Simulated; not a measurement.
# How well does each level of theory give the work function of the (110) face of fcc Pd?

Reference value: 5.07 ± 0.2 eV (measured, temperature not stated, our sources range from 5.07 to 5.20; as tabulated in Patra et al. (2017), arXiv:1702.08515).

```
level (code)     value (eV)  difference (eV)
---------------  ----------  ---------------
PBE           4.82            -0.25
PBEsol        4.93            -0.14
r²SCAN        4.80            -0.27
HSE06         4.88            -0.19
```

Once the reference is moved by up to 0.20 eV (a margin picked here for doubts on the reference and the settings, and for temperature and zero-point motion) and values within 0.033 eV count as equal, the nearest can be PBEsol (-0.14 eV) or HSE06 (-0.19 eV). Within the reference's own bar: PBEsol, HSE06.

Computed faces are unreconstructed. The HSE06 slab has 8 atomic layers and the others 12, so small differences between HSE06 and the other levels may partly come from slab thickness. HSE06: exact exchange on metals is sensitive to the k mesh and can open a false gap. Values are at the level's own relaxed cell; HSE06 at the r²SCAN cell. The program's density-functional and Hartree–Fock values are scalar-relativistic unless marked +SOC, with PAW data made under PBE.

Differences are worked out from the printed values.

The program is a first-principles code.
